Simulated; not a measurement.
**PH₃+ (doublet): wB97M-V, B2PLYP over a scan of the distance P1–H2, cc-pVDZ**

How well do these functionals follow the top wave-function level for PH₃+ (doublet) over a scan of the distance P1–H2?

Method: cc-pVDZ, all electrons in the functionals, frozen cores in the correlation of double hybrids and RPA; program: unnamed code, Gaussian basis.

The runs, in order: wB97M-V, B2PLYP, at 1.104 Å; 1.266 Å; 1.405 Å; 1.559 Å; 1.747 Å; 1.961 Å; 2.298 Å; 2.567 Å; 3.056 Å; 3.767 Å; 4.790 Å.

## Step 1: The geometry

The geometry derives from a PBE0/def2-TZVP stationary point (not a proven minimum). One bond is set to the value named and the two fragments are kept rigid.

4 atoms, charge 1, spin multiplicity 2.

Atoms are counted from 1 here; the program's logs count them from 0.

Bond lengths: P1–H2 1.405 Å, P1–H3 1.405 Å, P1–H4 1.405 Å. Angles: H2–P1–H3 113.3°, H2–P1–H4 113.3°, H3–P1–H4 113.3°.

No dispersion term is added; wB97M-V holds VV10 nonlocal correlation.

The geometry shown and the zero of energy belong to the point 1.405 Å. The yardstick, FCI, and other wave-function levels (R restricted, U unrestricted, valence and pair active spaces) come from earlier runs.

## Step 2: wB97M-V, 1.104 Å

Contents of in.yaml:

```yaml
crystal:
  periodic: [false, false, false]
  atoms:
    - {symbol: P, position_ang: [0.008671, 0.000048, -0.030570]}
    - {symbol: H, position_ang: [1.072841, 0.011484, 0.263077]}
    - {symbol: H, position_ang: [-0.681817, 1.166878, 0.336549]}
    - {symbol: H, position_ang: [-0.657493, -1.179824, 0.339794]}
basis:
  gaussian: {orbitals: cc-pVDZ}
total_charge: 1
magnetization: {spin_polarized: true, initial_magnetization: 1}
hamiltonian: {xc: {name: wB97M-V}}
output: {orbitals: {seedname: orbitals}}
```

Started as:

```bash
$ dft run in.yaml --threads 1 --pin off --events-out ev --progress --plain --max-ram 2816MiB --backend cpu
```

Output, shortened:

```text
Functional definition: wB97M-V
  name "wB97M-V"
  cite "Mardirossian & Head-Gordon, J. Chem. Phys. 144, 214110 (2016) doi:10.1063/1.4952647"
  cite "Becke, J. Chem. Phys. 107, 8554 (1997) doi:10.1063/1.475007"
  cite "Vydrov & Van Voorhis, J. Chem. Phys. 133, 244103 (2010) doi:10.1063/1.3521275"
  # Of w^i u^j: cxij and so on, Table III.
[...]
  gx(w, u) = 1 - cx + cx01*u + cx10*w
  gss(w, u) = css00 + css04*u^4 + css10*w + css20*w^2 + css43*w^4*u^3
  gos(w, u) = cos00 + cos10*w + (cos20 + cos21*u)*w^2 + (cos60 + cos61*u)*w^6
[...]
      + integral(e_c_pw_mod_opposite_spin*gos(b97_w_opposite, b97_u_opposite)) + vv10(b, c)
319 factors; integrals over basis functions are off by at most 1.0e-3 eV
112 factors; integrals over basis functions are off by at most 5.4e-6 eV
[...]
mean field -9324.59341809 eV, -342.6724876783 hartree, gradient 1.9e-5 eV, S^2 0.751584; 0 other end points of the search recorded, 0 dependent functions left out
reference -9324.59344365 eV, -342.6724886176 hartree; 9, 8 occupied and 24, 25 virtual orbitals, 319 factors
Total energy: -9324.59344365 eV, -342.6724886176 hartree
```

Wall time 1.7 s (1 thread of AMD EPYC 7R13, shared host).

From the report: ⟨S²⟩ of the determinant 0.752 (pure doublet: 0.75).

## Step 3: wB97M-V, 1.266 Å

Contents of in.yaml:

```yaml
crystal:
  periodic: [false, false, false]
  atoms:
    - {symbol: P, position_ang: [0.004042, -0.000002, -0.031848]}
    - {symbol: H, position_ang: [1.224366, 0.013112, 0.304889]}
    - {symbol: H, position_ang: [-0.686446, 1.166828, 0.335271]}
    - {symbol: H, position_ang: [-0.662122, -1.179874, 0.338516]}
basis:
  gaussian: {orbitals: cc-pVDZ}
total_charge: 1
magnetization: {spin_polarized: true, initial_magnetization: 1}
hamiltonian: {xc: {name: wB97M-V}}
output: {forces: true, orbitals: {seedname: orbitals}}
```

Same command.

Output:

```text
Functional definition: wB97M-V
  name "wB97M-V"
  cite "Mardirossian & Head-Gordon, J. Chem. Phys. 144, 214110 (2016) doi:10.1063/1.4952647"
  cite "Becke, J. Chem. Phys. 107, 8554 (1997) doi:10.1063/1.475007"
  cite "Vydrov & Van Voorhis, J. Chem. Phys. 133, 244103 (2010) doi:10.1063/1.3521275"
  # Of w^i u^j: cxij and so on, Table III.
  parameter omega = 0.3/bohr
  parameter cx = 0.15
  parameter cx01 = 1.007
  parameter cx10 = 0.259
  parameter css00 = 0.443
  parameter css04 = -1.437
  parameter css10 = -4.535
  parameter css20 = -3.390
  parameter css43 = 4.278
  parameter cos00 = 1.000
  parameter cos10 = 1.358
  parameter cos20 = 2.924
  parameter cos21 = -8.812
  parameter cos60 = -1.390
  parameter cos61 = 9.142
  parameter b = 6.0
  parameter c = 0.01
  gx(w, u) = 1 - cx + cx01*u + cx10*w
  gss(w, u) = css00 + css04*u^4 + css10*w + css20*w^2 + css43*w^4*u^3
  gos(w, u) = cos00 + cos10*w + (cos20 + cos21*u)*w^2 + (cos60 + cos61*u)*w^6
  exchange = spin_sum(e_x_unif_sr(omega)*gx(b97_w, b97_u_x)) + cx*exact_x_sr(omega) + exact_x_lr(omega)
  correlation = spin_sum(e_c_pw_mod_same_spin*gss(b97_w, b97_u_same))
      + integral(e_c_pw_mod_opposite_spin*gos(b97_w_opposite, b97_u_opposite)) + vv10(b, c)
319 factors; integrals over basis functions are off by at most 1.2e-3 eV
112 factors; integrals over basis functions are off by at most 3.9e-6 eV
mean field evaluation 1: about -9325.8003 eV, gradient 6.2e0 eV
mean field evaluation 2: about -9326.0420 eV, gradient 1.8e0 eV
mean field evaluation 4: about -9326.0605 eV, gradient 3.3e-1 eV
mean field evaluation 8: about -9326.1055 eV, gradient 2.8e-2 eV
mean field evaluation 16: about -9326.1055 eV, gradient 2.0e-5 eV
mean field -9326.10553404 eV, -342.7280569146 hartree, gradient 2.0e-5 eV, S^2 0.751577; 0 other end points of the search recorded, 0 dependent functions left out
the calculation of the forces begins
reference -9326.10555996 eV, -342.7280578671 hartree; 9, 8 occupied and 24, 25 virtual orbitals, 319 factors
Total energy: -9326.10555996 eV, -342.7280578671 hartree
Atom 0 at     0.004042    -0.000002    -0.031848 Å, force    -4.431279    -0.047650    -1.243750 eV/Å
Atom 1 at     1.224366     0.013112     0.304889 Å, force     4.572472     0.049092     1.227889 eV/Å
Atom 2 at    -0.686446     1.166828     0.335271 Å, force    -0.071821     0.117449     0.007767 eV/Å
Atom 3 at    -0.662122    -1.179874     0.338516 Å, force    -0.069372    -0.118890     0.008094 eV/Å
Dipole moment:    -0.021035    -0.000125     0.067589 e Å
```

Run time: 2 s. Hardware: 1 thread of AMD EPYC 7R13, shared host.

From the report: ⟨S²⟩ of the determinant 0.752 (pure doublet: 0.75).

## Step 4: wB97M-V, 1.405 Å

Contents of in.yaml:

```yaml
crystal:
  periodic: [false, false, false]
  atoms:
    - {symbol: P, position_ang: [0.000079, -0.000045, -0.032941]}
    - {symbol: H, position_ang: [1.354052, 0.014506, 0.340675]}
    - {symbol: H, position_ang: [-0.690409, 1.166785, 0.334178]}
    - {symbol: H, position_ang: [-0.666085, -1.179917, 0.337423]}
basis:
  gaussian: {orbitals: cc-pVDZ}
total_charge: 1
magnetization: {spin_polarized: true, initial_magnetization: 1}
hamiltonian: {xc: {name: wB97M-V}}
output: {forces: true, orbitals: {seedname: orbitals}}
```

The command is unchanged.

Output:

```text
Functional definition: wB97M-V
  name "wB97M-V"
  cite "Mardirossian & Head-Gordon, J. Chem. Phys. 144, 214110 (2016) doi:10.1063/1.4952647"
  cite "Becke, J. Chem. Phys. 107, 8554 (1997) doi:10.1063/1.475007"
  cite "Vydrov & Van Voorhis, J. Chem. Phys. 133, 244103 (2010) doi:10.1063/1.3521275"
  # Of w^i u^j: cxij and so on, Table III.
  parameter omega = 0.3/bohr
  parameter cx = 0.15
  parameter cx01 = 1.007
  parameter cx10 = 0.259
  parameter css00 = 0.443
  parameter css04 = -1.437
  parameter css10 = -4.535
  parameter css20 = -3.390
  parameter css43 = 4.278
  parameter cos00 = 1.000
  parameter cos10 = 1.358
  parameter cos20 = 2.924
  parameter cos21 = -8.812
  parameter cos60 = -1.390
  parameter cos61 = 9.142
  parameter b = 6.0
  parameter c = 0.01
  gx(w, u) = 1 - cx + cx01*u + cx10*w
  gss(w, u) = css00 + css04*u^4 + css10*w + css20*w^2 + css43*w^4*u^3
  gos(w, u) = cos00 + cos10*w + (cos20 + cos21*u)*w^2 + (cos60 + cos61*u)*w^6
  exchange = spin_sum(e_x_unif_sr(omega)*gx(b97_w, b97_u_x)) + cx*exact_x_sr(omega) + exact_x_lr(omega)
  correlation = spin_sum(e_c_pw_mod_same_spin*gss(b97_w, b97_u_same))
      + integral(e_c_pw_mod_opposite_spin*gos(b97_w_opposite, b97_u_opposite)) + vv10(b, c)
321 factors; integrals over basis functions are off by at most 1.2e-3 eV
112 factors; integrals over basis functions are off by at most 3.3e-6 eV
mean field evaluation 1: about -9326.1301 eV, gradient 5.9e0 eV
mean field evaluation 2: about -9326.3519 eV, gradient 1.8e0 eV
mean field evaluation 4: about -9326.3708 eV, gradient 3.3e-1 eV
mean field evaluation 8: about -9326.4117 eV, gradient 2.8e-2 eV
mean field evaluation 16: about -9326.4117 eV, gradient 9.3e-6 eV
mean field -9326.41173603 eV, -342.7393096302 hartree, gradient 9.3e-6 eV, S^2 0.751593; 0 other end points of the search recorded, 0 dependent functions left out
the calculation of the forces begins
reference -9326.41176230 eV, -342.7393105955 hartree; 9, 8 occupied and 24, 25 virtual orbitals, 321 factors
Total energy: -9326.41176230 eV, -342.7393105955 hartree
Atom 0 at     0.000079    -0.000045    -0.032941 Å, force     0.000272    -0.000171    -0.125985 eV/Å
Atom 1 at     1.354052     0.014506     0.340675 Å, force     0.152915     0.001644     0.042368 eV/Å
Atom 2 at    -0.690409     1.166785     0.334178 Å, force    -0.077967     0.131768     0.041625 eV/Å
Atom 3 at    -0.666085    -1.179917     0.337423 Å, force    -0.075220    -0.133240     0.041992 eV/Å
Dipole moment:    -0.000185     0.000104     0.076477 e Å
```

Wall time 2.1 s (1 thread of AMD EPYC 7R13, shared host).

From the report: ⟨S²⟩ of the determinant 0.752 (pure doublet: 0.75).

## Step 5: wB97M-V, 1.559 Å

Contents of in.yaml:

```yaml
crystal:
  periodic: [false, false, false]
  atoms:
    - {symbol: P, position_ang: [-0.004332, -0.000092, -0.034158]}
    - {symbol: H, position_ang: [1.498422, 0.016058, 0.380512]}
    - {symbol: H, position_ang: [-0.694820, 1.166738, 0.332961]}
    - {symbol: H, position_ang: [-0.670496, -1.179964, 0.336206]}
basis:
  gaussian: {orbitals: cc-pVDZ}
total_charge: 1
magnetization: {spin_polarized: true, initial_magnetization: 1}
hamiltonian: {xc: {name: wB97M-V}}
output: {forces: true, orbitals: {seedname: orbitals}}
```

Same command.

Output:

```text
Functional definition: wB97M-V
  name "wB97M-V"
  cite "Mardirossian & Head-Gordon, J. Chem. Phys. 144, 214110 (2016) doi:10.1063/1.4952647"
  cite "Becke, J. Chem. Phys. 107, 8554 (1997) doi:10.1063/1.475007"
  cite "Vydrov & Van Voorhis, J. Chem. Phys. 133, 244103 (2010) doi:10.1063/1.3521275"
  # Of w^i u^j: cxij and so on, Table III.
  parameter omega = 0.3/bohr
  parameter cx = 0.15
  parameter cx01 = 1.007
  parameter cx10 = 0.259
  parameter css00 = 0.443
  parameter css04 = -1.437
  parameter css10 = -4.535
  parameter css20 = -3.390
  parameter css43 = 4.278
  parameter cos00 = 1.000
  parameter cos10 = 1.358
  parameter cos20 = 2.924
  parameter cos21 = -8.812
  parameter cos60 = -1.390
  parameter cos61 = 9.142
  parameter b = 6.0
  parameter c = 0.01
  gx(w, u) = 1 - cx + cx01*u + cx10*w
  gss(w, u) = css00 + css04*u^4 + css10*w + css20*w^2 + css43*w^4*u^3
  gos(w, u) = cos00 + cos10*w + (cos20 + cos21*u)*w^2 + (cos60 + cos61*u)*w^6
  exchange = spin_sum(e_x_unif_sr(omega)*gx(b97_w, b97_u_x)) + cx*exact_x_sr(omega) + exact_x_lr(omega)
  correlation = spin_sum(e_c_pw_mod_same_spin*gss(b97_w, b97_u_same))
      + integral(e_c_pw_mod_opposite_spin*gos(b97_w_opposite, b97_u_opposite)) + vv10(b, c)
320 factors; integrals over basis functions are off by at most 1.2e-3 eV
112 factors; integrals over basis functions are off by at most 1.1e-5 eV
mean field evaluation 1: about -9325.9158 eV, gradient 6.0e0 eV
mean field evaluation 2: about -9326.1522 eV, gradient 2.1e0 eV
mean field evaluation 4: about -9326.1764 eV, gradient 3.4e-1 eV
mean field evaluation 8: about -9326.2145 eV, gradient 3.3e-2 eV
mean field evaluation 16: about -9326.2145 eV, gradient 3.8e-5 eV
mean field -9326.21450758 eV, -342.7320616183 hartree, gradient 3.8e-5 eV, S^2 0.751618; 0 other end points of the search recorded, 0 dependent functions left out
the calculation of the forces begins
reference -9326.21453428 eV, -342.7320625994 hartree; 9, 8 occupied and 24, 25 virtual orbitals, 320 factors
Total energy: -9326.21453428 eV, -342.7320625994 hartree
Atom 0 at    -0.004332    -0.000092    -0.034158 Å, force     2.491937     0.026453     0.450574 eV/Å
Atom 1 at     1.498422     0.016058     0.380512 Å, force    -2.306446    -0.024750    -0.609998 eV/Å
Atom 2 at    -0.694820     1.166738     0.332961 Å, force    -0.094271     0.146398     0.079509 eV/Å
Atom 3 at    -0.670496    -1.179964     0.336206 Å, force    -0.091219    -0.148100     0.079916 eV/Å
Dipole moment:     0.030088     0.000434     0.088440 e Å
```

Wall time 2.1 s (1 thread of AMD EPYC 7R13, shared host).

From the report: ⟨S²⟩ of the determinant 0.752 (pure doublet: 0.75).

From 1.405 Å: +0.197 eV.

## Step 6: wB97M-V, 1.747 Å

Contents of in.yaml:

```yaml
crystal:
  periodic: [false, false, false]
  atoms:
    - {symbol: P, position_ang: [-0.009704, -0.000150, -0.035641]}
    - {symbol: H, position_ang: [1.674267, 0.017947, 0.429035]}
    - {symbol: H, position_ang: [-0.700192, 1.166680, 0.331478]}
    - {symbol: H, position_ang: [-0.675868, -1.180022, 0.334723]}
basis:
  gaussian: {orbitals: cc-pVDZ}
total_charge: 1
magnetization: {spin_polarized: true, initial_magnetization: 1}
hamiltonian: {xc: {name: wB97M-V}}
output: {forces: true, orbitals: {seedname: orbitals}}
```

Launched as before.

Output:

```text
Functional definition: wB97M-V
  name "wB97M-V"
  cite "Mardirossian & Head-Gordon, J. Chem. Phys. 144, 214110 (2016) doi:10.1063/1.4952647"
  cite "Becke, J. Chem. Phys. 107, 8554 (1997) doi:10.1063/1.475007"
  cite "Vydrov & Van Voorhis, J. Chem. Phys. 133, 244103 (2010) doi:10.1063/1.3521275"
  # Of w^i u^j: cxij and so on, Table III.
  parameter omega = 0.3/bohr
  parameter cx = 0.15
  parameter cx01 = 1.007
  parameter cx10 = 0.259
  parameter css00 = 0.443
  parameter css04 = -1.437
  parameter css10 = -4.535
  parameter css20 = -3.390
  parameter css43 = 4.278
  parameter cos00 = 1.000
  parameter cos10 = 1.358
  parameter cos20 = 2.924
  parameter cos21 = -8.812
  parameter cos60 = -1.390
  parameter cos61 = 9.142
  parameter b = 6.0
  parameter c = 0.01
  gx(w, u) = 1 - cx + cx01*u + cx10*w
  gss(w, u) = css00 + css04*u^4 + css10*w + css20*w^2 + css43*w^4*u^3
  gos(w, u) = cos00 + cos10*w + (cos20 + cos21*u)*w^2 + (cos60 + cos61*u)*w^6
  exchange = spin_sum(e_x_unif_sr(omega)*gx(b97_w, b97_u_x)) + cx*exact_x_sr(omega) + exact_x_lr(omega)
  correlation = spin_sum(e_c_pw_mod_same_spin*gss(b97_w, b97_u_same))
      + integral(e_c_pw_mod_opposite_spin*gos(b97_w_opposite, b97_u_opposite)) + vv10(b, c)
324 factors; integrals over basis functions are off by at most 1.6e-3 eV
112 factors; integrals over basis functions are off by at most 1.3e-5 eV
mean field evaluation 1: about -9325.2447 eV, gradient 6.5e0 eV
mean field evaluation 2: about -9325.5524 eV, gradient 2.6e0 eV
mean field evaluation 4: about -9325.5950 eV, gradient 3.7e-1 eV
mean field evaluation 8: about -9325.6304 eV, gradient 4.9e-2 eV
mean field evaluation 16: about -9325.6305 eV, gradient 2.4e-4 eV
mean field -9325.63049292 eV, -342.7105994754 hartree, gradient 7.2e-5 eV, S^2 0.751590; 0 other end points of the search recorded, 0 dependent functions left out
the calculation of the forces begins
reference -9325.63052016 eV, -342.7106004765 hartree; 9, 8 occupied and 24, 25 virtual orbitals, 324 factors
Total energy: -9325.63052016 eV, -342.7106004765 hartree
Atom 0 at    -0.009704    -0.000150    -0.035641 Å, force     3.723675     0.039510     0.660715 eV/Å
Atom 1 at     1.674267     0.017947     0.429035 Å, force    -3.473025    -0.037259    -0.911993 eV/Å
Atom 2 at    -0.700192     1.166680     0.331478 Å, force    -0.126988     0.159369     0.125417 eV/Å
Atom 3 at    -0.675868    -1.180022     0.334723 Å, force    -0.123661    -0.161620     0.125861 eV/Å
Dipole moment:     0.078218     0.000958     0.106228 e Å
```

Run time: 2.2 s. Hardware: 1 thread of AMD EPYC 7R13, shared host.

From the report: ⟨S²⟩ of the determinant 0.752 (pure doublet: 0.75).

From 1.405 Å: +0.781 eV.

## Step 7: wB97M-V, 1.961 Å

Contents of in.yaml:

```yaml
crystal:
  periodic: [false, false, false]
  atoms:
    - {symbol: P, position_ang: [-0.015820, -0.000216, -0.037328]}
    - {symbol: H, position_ang: [1.874430, 0.020098, 0.484268]}
    - {symbol: H, position_ang: [-0.706308, 1.166614, 0.329791]}
    - {symbol: H, position_ang: [-0.681984, -1.180088, 0.333036]}
basis:
  gaussian: {orbitals: cc-pVDZ}
total_charge: 1
magnetization: {spin_polarized: true, initial_magnetization: 1}
hamiltonian: {xc: {name: wB97M-V}}
output: {forces: true, orbitals: {seedname: orbitals}}
```

Launched as before.

Output:

```text
Functional definition: wB97M-V
  name "wB97M-V"
  cite "Mardirossian & Head-Gordon, J. Chem. Phys. 144, 214110 (2016) doi:10.1063/1.4952647"
  cite "Becke, J. Chem. Phys. 107, 8554 (1997) doi:10.1063/1.475007"
  cite "Vydrov & Van Voorhis, J. Chem. Phys. 133, 244103 (2010) doi:10.1063/1.3521275"
  # Of w^i u^j: cxij and so on, Table III.
  parameter omega = 0.3/bohr
  parameter cx = 0.15
  parameter cx01 = 1.007
  parameter cx10 = 0.259
  parameter css00 = 0.443
  parameter css04 = -1.437
  parameter css10 = -4.535
  parameter css20 = -3.390
  parameter css43 = 4.278
  parameter cos00 = 1.000
  parameter cos10 = 1.358
  parameter cos20 = 2.924
  parameter cos21 = -8.812
  parameter cos60 = -1.390
  parameter cos61 = 9.142
  parameter b = 6.0
  parameter c = 0.01
  gx(w, u) = 1 - cx + cx01*u + cx10*w
  gss(w, u) = css00 + css04*u^4 + css10*w + css20*w^2 + css43*w^4*u^3
  gos(w, u) = cos00 + cos10*w + (cos20 + cos21*u)*w^2 + (cos60 + cos61*u)*w^6
  exchange = spin_sum(e_x_unif_sr(omega)*gx(b97_w, b97_u_x)) + cx*exact_x_sr(omega) + exact_x_lr(omega)
  correlation = spin_sum(e_c_pw_mod_same_spin*gss(b97_w, b97_u_same))
      + integral(e_c_pw_mod_opposite_spin*gos(b97_w_opposite, b97_u_opposite)) + vv10(b, c)
324 factors; integrals over basis functions are off by at most 1.3e-3 eV
112 factors; integrals over basis functions are off by at most 1.6e-5 eV
mean field evaluation 1: about -9324.2132 eV, gradient 7.7e0 eV
mean field evaluation 2: about -9324.6916 eV, gradient 3.8e0 eV
mean field evaluation 4: about -9324.7905 eV, gradient 4.4e-1 eV
mean field evaluation 8: about -9324.8249 eV, gradient 7.0e-2 eV
mean field evaluation 16: about -9324.8252 eV, gradient 1.4e-3 eV
mean field -9324.82524747 eV, -342.6810072508 hartree, gradient 4.1e-5 eV, S^2 0.751306; 0 other end points of the search recorded, 0 dependent functions left out
the calculation of the forces begins
reference -9324.82527534 eV, -342.6810082753 hartree; 9, 8 occupied and 24, 25 virtual orbitals, 324 factors
Total energy: -9324.82527534 eV, -342.6810082753 hartree
Atom 0 at    -0.015820    -0.000216    -0.037328 Å, force     4.044359     0.042744     0.595504 eV/Å
Atom 1 at     1.874430     0.020098     0.484268 Å, force    -3.683664    -0.039505    -0.957081 eV/Å
Atom 2 at    -0.706308     1.166614     0.329791 Å, force    -0.182058     0.163370     0.180560 eV/Å
Atom 3 at    -0.681984    -1.180088     0.333036 Å, force    -0.178637    -0.166609     0.181017 eV/Å
Dipole moment:     0.147427     0.001709     0.130950 e Å
```

It took 2.4 s on 1 thread of AMD EPYC 7R13, shared host.

From the report: ⟨S²⟩ of the determinant 0.751 (pure doublet: 0.75).

From 1.405 Å: +1.586 eV.

(Part 1 of 3 ends here.)
